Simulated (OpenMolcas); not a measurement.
# PH3 (phosphine) at BLYP/aug-cc-pVTZ

Wanted: energy and gradient of PH3 (phosphine). 

The results are computed with OpenMolcas 26.06.

**The experiment to reproduce.**

From NIST CCCBDB, for the gas: dipole moment 0.58 D.

How close the calculation comes is told below.

**1. Starting point**

PH3: 4 atoms, total charge 0, spin state singlet. As SMILES, `P`. The coordinates come from a PBE0-D4/def2-TZVP relaxation.

Bond lengths: P1–H2 1.420 Å, P1–H3 1.420 Å, P1–H4 1.420 Å. Angles: H2–P1–H3 93.1°, H2–P1–H4 93.1°, H3–P1–H4 93.1°.

**2. Energy and forces at BLYP/aug-cc-pVTZ**

File coord.xyz:

```xyz
4

P      0.346000    -0.326500    -0.332800
H      0.630900    -0.034000     1.027000
H     -1.005500    -0.663000    -0.057200
H      0.028700     1.023500    -0.636900
```

File mol.inp:

```
* H3P Kohn-Sham DFT
>>> EXPORT MOLCAS_PRINT=2

&gateway
  baslib = $CurrDir
  coord = coord.xyz
  basis = aug-cc-pVTZ
  group = NoSym

&seward
  gridinput
  Grid=UltraFine
  End of Grid

&scf
  ksdft = BLYP
  thresholds = 1e-10 1e-07 1e-07 1e-05
  prorbitals = 1 2

&alaska
```

The basis set aug-cc-pVTZ is read from a file made from the Basis Set Exchange's data (not shown).

Run with:

```
$ export MOLCAS_MEM=1860
$ pymolcas mol.inp > mol.log
```

Log:

```text
--- Start Module: gateway ---
[...]
--- Stop Module: gateway /rc=_RC_ALL_IS_WELL_ ---
[...]
      Basis functions          119
[...]
--- Start Module: scf ---
[...]
       Convergence after  12 Iterations
[...]
::    Total KS-DFT energy                            -343.1463346434
[...]
      Total spin, S                                     0.0000000000
[...]
      Total electronic charge=   18.000000
      Total            charge=   -0.000000
[...]
      Dipole Moment (debye):
      Origin of the operator (angstrom)=    0.3050   -0.2878   -0.2933
                   X= -3.2657E-01               Y=  3.0826E-01               Z=  3.1399E-01           Total=  5.4796E-01
      Quadrupole Moment (debye*angstrom):
[...]
--- Stop Module: scf /rc=_RC_ALL_IS_WELL_ ---
[...]
--- Start Module: alaska ---
[...]
 *              Molecular gradients               *
 **************************************************
  Irreducible representation: a
 ------------------------------------------------------------------------------------------
                              X                       Y                       Z
 ------------------------------------------------------------------------------------------
  P1               -4.12082656596935E-03    3.89908680314655E-03    3.93588284095792E-03
  H2               -9.02203405681146E-04   -8.61791310559301E-04   -4.09423965253808E-03
  H3                4.08119041949373E-03    1.04718222722155E-03   -7.96763558513047E-04
  H4                9.41839552147994E-04   -4.08447771980569E-03    9.55120370079499E-04
 ------------------------------------------------------------------------------------------
--- Stop Module: alaska /rc=_RC_ALL_IS_WELL_ ---
[...]
```

It took 45 s on 1 thread of Intel Xeon Platinum 8375C at 2.90GHz (Ice Lake), shared host; peak memory 0.75 GiB.

**3. What came out**

At BLYP/aug-cc-pVTZ:

| quantity | value |
| --- | --- |
| total energy | -343.14633 Eh |
| dipole moment | 0.55 D |
| HOMO energy | -6.60 eV |
| LUMO energy | -0.72 eV |
| HOMO–LUMO gap | 5.89 eV |
| largest force on an atom | 0.355 eV/Å |

**Reading.** The largest force is 0.36 eV/Å: the shape isn't a stationary point for this species at this level. Experiment gives 0.58 D for the dipole moment (NIST CCCBDB), so the computed value is 0.03 D (6 %) too low.
